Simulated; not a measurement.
With DFT-r²SCAN with PAW potentials, SnTe in the rock salt structure (Fm-3m) relaxes to a = 6.376 Å. Sn has 6 nearest neighbours from 3.19 Å (octahedral); Te has 6 nearest neighbours from 3.19 Å (octahedral). Its formation energy from the elements is -0.26 eV/atom, with no fitted shifts.

The Kohn–Sham gap is 0.14 eV (direct). The valence maximum lies at L and the conduction minimum at L (4 equivalent valleys).

Measured, for comparison: gap (eV) 0.30 [bulk gap, ARPES or transport; 0 K or low temperature; 4 K; as given in Yoichi Ando, Journal of the Physical Society of Japan (2013), arXiv:1304.5693] against 0.14 (no spin–orbit coupling); a (Å) 6.316 [room temperature; as given in Ayanesh Maiti, Ankita Singh, Kartik K. Iyer et al., Applied Physics Letters (2022), arXiv:2109.01420] against 6.376; ΔH_f (eV/atom) -0.31 [room temperature; 298 K; as given in Amanda Wang, Ryan Kingsbury, Matthew McDermott et al., Scientific Reports (2021), doi:10.1038/s41598-021-94550-5] against -0.26. The calculation is for a static lattice.

The cell was relaxed with r²SCAN under the symmetry of its start. The references are the lowest solids computed at this level, not always the standard phases. Spin–orbit coupling is left out wherever it is not named.

Potentials: the earlier of the program's two PAW sets. The files were generated under PBE; for other functionals the program regenerates the frozen cores, and for LDA and PBEsol the local potential too.
